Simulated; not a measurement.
# AlBH (doublet): inputs that go wrong at distance B1–Al2 = 2.077 Å

3 inputs are run for AlBH (doublet) as typed; the log has to tell whether the result can be used and what must change.

The runs use an electronic-structure code, Gaussian basis; the settings change from run to run.

30 further runs of the same task are left out: 1 for a known fault of the program, 20 that didn't finish, 9 set aside as unsound or not needed.

### Step 1. What is computed

The geometry derives from a PBE0/def2-TZVP stationary point (not a proven minimum). One bond is set to the value named and the two fragments are kept rigid.

3 atoms, charge 0, spin multiplicity 2.

Atoms are counted from 1 here; the program's logs count them from 0.

Bond lengths: B1–Al2 2.077 Å, Al2–H3 1.601 Å. Angles: B1–Al2–H3 125.0°.

### Step 2. Attempt 1

Contents of in.yaml:

```yaml
crystal:
  periodic: [false, false, false]
  atoms:
    - {symbol: B, position_ang: [0.000000, -0.138799, 1.515922]}
    - {symbol: Al, position_ang: [0.000000, 0.096806, -0.547327]}
    - {symbol: H, position_ang: [0.000000, -1.102664, -1.608146]}
basis:
  gaussian: {orbitals: 6-31G}
magnetization: {spin_polarized: false, initial_magnetization: 1}
correlation: {active_space: {window: {electrons: 3, orbitals: 2}, states: [{multiplicity: 2, weights: [1, 0.5, 1, 1]}]}}
```

The run is started by

```sh
$ dft run in.yaml --threads 1 --pin off --events-out ev --progress --plain --max-ram 2393MiB
```

The log of the run:

```text
Functional definition: HF
  name "HF"
  cite "Fock, Z. Phys. 61, 126 (1930) doi:10.1007/BF01340294"
  parent pbe
  exchange = exact_x
  correlation = 0
510 factors; integrals over basis functions are off by at most 1.5e-7 eV
mean field evaluation 1: about -7262.8171 eV, gradient 8.8e0 eV
mean field evaluation 2: about -7262.8200 eV, gradient 8.8e0 eV
mean field evaluation 4: about -7263.6612 eV, gradient 1.5e0 eV
mean field evaluation 8: about -7263.7048 eV, gradient 6.4e-2 eV
mean field evaluation 16: about -7263.7307 eV, gradient 2.5e-1 eV
mean field evaluation 32: about -7263.7055 eV, gradient 3.0e-1 eV
mean field evaluation 64: about -7262.5879 eV, gradient 6.4e-2 eV
mean field evaluation 96: about -7263.7050 eV, gradient 2.5e-5 eV
mean field evaluation 128: about -7263.6878 eV, gradient 6.1e-1 eV
mean field -7263.99326060 eV, -266.9468286156 hartree, gradient 1.7e-6 eV, S^2 0.750000; 12 other end points of the search recorded, 0 dependent functions left out
reference -7263.99326060 eV, -266.9468286156 hartree; 10, 9 occupied and 14, 15 virtual orbitals, 510 factors
Error: 4 states are sought, and the space of determinants holds 2 states of this symmetry and spin
```

Wall time 0.57 s (1 thread of Arm Neoverse V1, shared host).

**Diagnosis.** The run stopped with an error. It says: «4 states are sought, and the space of determinants holds 2 states of this symmetry and spin». Cure: ask for fewer states or enlarge the space.

### Step 3. Attempt 2

Contents of in.yaml:

```yaml
crystal:
  periodic: [false, false, false]
  atoms:
    - {symbol: B, position_ang: [0.000000, -0.138799, 1.515922]}
    - {symbol: Al, position_ang: [0.000000, 0.096806, -0.547327]}
    - {symbol: H, position_ang: [0.000000, -1.102664, -1.608146]}
basis:
  gaussian: {orbitals: "6-31++G**"}
magnetization: {spin_polarized: false, initial_magnetization: 7}
correlation: {method: mp2, electrons: outside_noble_gas}
```

The command is unchanged.

The log of the run:

```text
Functional definition: HF
  name "HF"
  cite "Fock, Z. Phys. 61, 126 (1930) doi:10.1007/BF01340294"
  parent pbe
  exchange = exact_x
  correlation = 0
401 factors; integrals over basis functions are off by at most 1.4e-3 eV
mean field evaluation 1: about -7253.3962 eV, gradient 1.3e1 eV
mean field evaluation 2: about -7253.4564 eV, gradient 1.3e1 eV
mean field evaluation 4: about -7256.5836 eV, gradient 1.4e0 eV
mean field evaluation 8: about -7256.6308 eV, gradient 3.3e-1 eV
mean field evaluation 16: about -7256.6340 eV, gradient 2.0e-6 eV
mean field -7256.63395608 eV, -266.6763791626 hartree, gradient 2.2e-6 eV, S^2 15.750000; 0 other end points of the search recorded, 0 dependent functions left out
6 core orbitals not correlated: weight in the atoms' cores, before any rotation towards them, 1.000 or more for the frozen orbitals, at most 0.000 for the correlated occupied ones
reference -7256.63395608 eV, -266.6763791626 hartree; 7, 0 occupied and 35, 42 virtual orbitals, 401 factors
second order -0.74835698 eV of doubles, -0.00000004 eV of singles
Total energy: -7257.38231310 eV, -266.7038807759 hartree
```

It took 0.36 s on 1 thread of Arm Neoverse V1, shared host.

Diagnosis: The run converged, which proves nothing about the input. Far too many unpaired electrons are asked for. Its energy belongs to the state of multiplicity 8, not to the doublet that was meant. Fix: set initial_magnetization to that of the wanted state.

### Step 4. Attempt 3

Contents of in.yaml:

```yaml
crystal:
  periodic: [false, false, false]
  atoms:
    - {symbol: B, position_ang: [0.000000, -0.138799, 1.515922]}
    - {symbol: Al, position_ang: [0.000000, 0.096806, -0.547327]}
    - {symbol: H, position_ang: [0.000000, -1.102664, -1.608146]}
basis:
  gaussian: {orbitals: 6-31G}
magnetization: {spin_polarized: false, initial_magnetization: 1}
correlation: {method: fic_mrcisd_q, electrons: outside_noble_gas, active_space: {window: {electrons: 3, orbitals: 3}, places: [1, 2]}}
```

The command is unchanged.

The log of the run:

```text
Error: invalid value for `correlation.active_space`: name one of window, places and ras
```

Wall time 0.03 s (1 thread of Arm Neoverse V1, shared host).

Diagnosis: The run was refused. The active space is defined twice. Cure: keep one definition.

### Step 5. Summary

```csv
attempt,level,ended,cause,time
1,"CASSCF(3,2)/6-31G",stopped by an error,"4 states are sought, and the space of determinants holds 2 states of this symmetry and spin",0.57 s
2,MP2 on ROHF/6-31++G**,converged,far too many unpaired electrons are asked for,0.36 s
3,"MRCISD+Q(3,3)/6-31G",refused,the active space is defined twice,0.03 s
```

1 stopped by an error, 1 converged, 1 refused. The input that converges on a wrong geometry or spin is the dangerous one: no error points at it, so geometry and ⟨S²⟩ have to be checked.
